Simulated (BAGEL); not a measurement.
# HF/3-21G (density fitting with cc-pvqz-jkfit) run of S2O (SMILES O=S=S)

Aim: the energy change on altering one bond length of S2O at HF/3-21G (density fitting with cc-pvqz-jkfit), from 2 runs. 

Program for the calculation: BAGEL 1.2.2.

2 further runs of the same task are left out: 2 that didn't finish. Runs told in other sessions of the task aren't counted.

**Measured values to compare with.**

NIST CCCBDB quotes, for the gas: dipole moment 1.47 D.

How close the calculation comes is told below.

**1. The molecule**

S2O: 3 atoms, total charge 0, spin state singlet. SMILES: `O=S=S`. The shape is that of a PBE0-D4/def2-TZVP optimisation.

Bond lengths: O1–S2 1.453 Å, S2–S3 1.880 Å. Angles: O1–S2–S3 117.8°.

**2. The energy at HF/3-21G (density fitting with cc-pvqz-jkfit)**

Contents of calc.json:

```json
{ "bagel": [

{
  "title": "molecule",
  "basis": "3-21g",
  "df_basis": "cc-pvqz-jkfit",
  "angstrom": "true",
  "geometry": [
    { "atom": "O", "xyz": [       0.451630,       1.204020,       0.493170 ] },
    { "atom": "S", "xyz": [       0.529120,      -0.205510,       0.148940 ] },
    { "atom": "S", "xyz": [      -0.980740,      -0.998510,      -0.642110 ] }
  ]
},

{
  "title": "hf",
  "charge": 0
},

{
  "title": "print",
  "file": "orbitals.molden",
  "orbitals": "true"
}

]}
```

Started as:

```
$ BAGEL_NUM_THREADS=1 BAGEL calc.json > calc.out
```

The log of the run:

```text
* using 1 threads per process

  ===============================================================
  ===============================================================

  *** Geometry ***

  { "atom" : "O", "xyz" : [      0.853457,      2.275268,      0.931956 ] },
  { "atom" : "S", "xyz" : [      0.999892,     -0.388358,      0.281456 ] },
  { "atom" : "S", "xyz" : [     -1.853330,     -1.886910,     -1.213412 ] },

  Number of auxiliary basis functions:      402

  Since a DF basis is specified, we compute 2- and 3-index integrals:
    o Being stored without compression. Storage requirement is 0.004 GB

  Number of basis functions:       35
  Number of electrons      :       40

    * METHOD: MOLECULE                             0.10

  *** RHF ***

  === Nuclear Repulsion ===
   142.3417242412

      * DIIS with orbital gradients will be used.

  === RHF iteration (3-21g) ===
      0       -865.23348750          0.03274914           0.02
      1       -865.24895995          0.03518262           0.02
      2       -865.37864903          0.00475395           0.02
      3       -865.38357442          0.00157112           0.02
      4       -865.38456545          0.00053739           0.02
      5       -865.38487894          0.00026899           0.02
      6       -865.38496917          0.00013306           0.02
      7       -865.38498418          0.00005188           0.02
      8       -865.38498566          0.00003215           0.02
      9       -865.38498606          0.00000957           0.02
     10       -865.38498608          0.00000734           0.02
     11       -865.38498609          0.00000123           0.02
     12       -865.38498609          0.00000068           0.01
     13       -865.38498609          0.00000048           0.02
     14       -865.38498609          0.00000027           0.02
     15       -865.38498609          0.00000011           0.02
     16       -865.38498609          0.00000002           0.02
     17       -865.38498609          0.00000001           0.02
    * SCF iteration converged.

    * Permanent dipole moment:
           (   -0.636362,     0.481981,    -0.116818) a.u.

    * METHOD: HF                                   0.34

    * METHOD: PRINT                                0.00

  ===============================================================
```

Run time: 0.56 s. Hardware: 1 thread of Arm Neoverse V1, shared host.

**3. The distorted shape**

Contents of calc.json:

```json
{ "bagel" : [

{
  "title" : "molecule",
  "basis" : "3-21g",
  "df_basis" : "cc-pvqz-jkfit",
  "angstrom" : true,
  "geometry" : [
    { "atom" : "O", "xyz" : [    0.412887,    1.908753,    0.665277 ] },
    { "atom" : "S", "xyz" : [    0.529120,   -0.205510,    0.148940 ] },
    { "atom" : "S", "xyz" : [   -0.980740,   -0.998510,   -0.642110 ] }
  ]
},
{ "title" : "hf" },
{ "title" : "print", "file" : "orbitals.molden", "orbitals" : true }

]}
```

Started as:

```
$ BAGEL_NUM_THREADS=1 BAGEL calc.json > calc.out
```

The log of the run:

```text
* using 1 threads per process

  ===============================================================
  ===============================================================

  *** Geometry ***

  { "atom" : "O", "xyz" : [      0.780243,      3.607020,      1.257191 ] },
  { "atom" : "S", "xyz" : [      0.999892,     -0.388358,      0.281456 ] },
  { "atom" : "S", "xyz" : [     -1.853330,     -1.886910,     -1.213412 ] },

  Number of auxiliary basis functions:      402

  Since a DF basis is specified, we compute 2- and 3-index integrals:
    o Being stored without compression. Storage requirement is 0.004 GB

  Number of basis functions:       35
  Number of electrons      :       40

    * METHOD: MOLECULE                             0.10

  *** RHF ***

  === Nuclear Repulsion ===
   122.6068377662

      * DIIS with orbital gradients will be used.

  === RHF iteration (3-21g) ===
      0       -864.61343926          0.05412927           0.02
      1       -859.39923957          0.10361047           0.01
      2       -864.58187481          0.05637359           0.01
      3       -864.50760162          0.05920425           0.01
      4       -864.50158982          0.06220720           0.01
      5       -864.57150710          0.05986027           0.01
      6       -864.57261934          0.05740127           0.01
      7       -860.87266738          0.12855779           0.01
      8       -865.06116322          0.03323055           0.01
      9       -865.01319728          0.04120136           0.02
     10       -865.06835548          0.03644324           0.02
     11       -865.24495762          0.00567292           0.02
     12       -865.25579048          0.00259318           0.02
     13       -865.26264681          0.00453118           0.02
     14       -865.25899612          0.00337324           0.02
     15       -865.25540364          0.00403345           0.02
     16       -865.24732131          0.00073787           0.02
     17       -865.24752365          0.00041718           0.01
     18       -865.24749429          0.00012871           0.02
     19       -865.24750097          0.00003645           0.01
     20       -865.24750141          0.00001743           0.02
     21       -865.24750146          0.00000342           0.02
     22       -865.24750145          0.00000347           0.01
     23       -865.24750145          0.00000100           0.02
     24       -865.24750145          0.00000106           0.02
     25       -865.24750145          0.00000096           0.02
     26       -865.24750145          0.00000090           0.02
     27       -865.24750145          0.00000083           0.01
     28       -865.24750145          0.00000088           0.01
     29       -865.24750145          0.00000045           0.01
     30       -865.24750145          0.00000018           0.01
     31       -865.24750145          0.00000006           0.01
     32       -865.24750145          0.00000005           0.02
     33       -865.24750145          0.00000002           0.02
     34       -865.24750145          0.00000001           0.02
    * SCF iteration converged.

    * Permanent dipole moment:
           (   -0.351949,     0.455721,    -0.014415) a.u.

    * METHOD: HF                                   0.57

    * METHOD: PRINT                                0.00

  ===============================================================
```

It took 0.81 s on 1 thread of Arm Neoverse V1, shared host.

**4. Results**

At HF/3-21G (density fitting with cc-pvqz-jkfit):

| quantity | value |
| --- | --- |
| first shape: total energy | -865.38499 Eh |
| first shape: dipole moment | 2.05 D |
| first shape: HOMO energy | -10.95 eV |
| first shape: LUMO energy | -1.17 eV |
| first shape: HOMO–LUMO gap | 9.79 eV |
| distorted shape: total energy | -865.24750 Eh |
| distorted shape: dipole moment | 1.46 D |
| distorted shape: HOMO energy | -9.20 eV |
| distorted shape: LUMO energy | -2.96 eV |
| distorted shape: HOMO–LUMO gap | 6.24 eV |
| energy change with the O1–S2 bond stretched from 1.453 to 2.180 Å | 3.741 eV |

**Reading.** With the O1–S2 bond stretched from 1.453 to 2.180 Å the energy rises by 3.74 eV (361 kJ/mol). The first shape isn't relaxed at this level, so the change isn't measured from a minimum. A restricted reference can't describe the breaking bond well at this length. Experiment gives 1.47 D for the dipole moment (NIST CCCBDB), so the computed value is 0.58 D (40 %) too high.
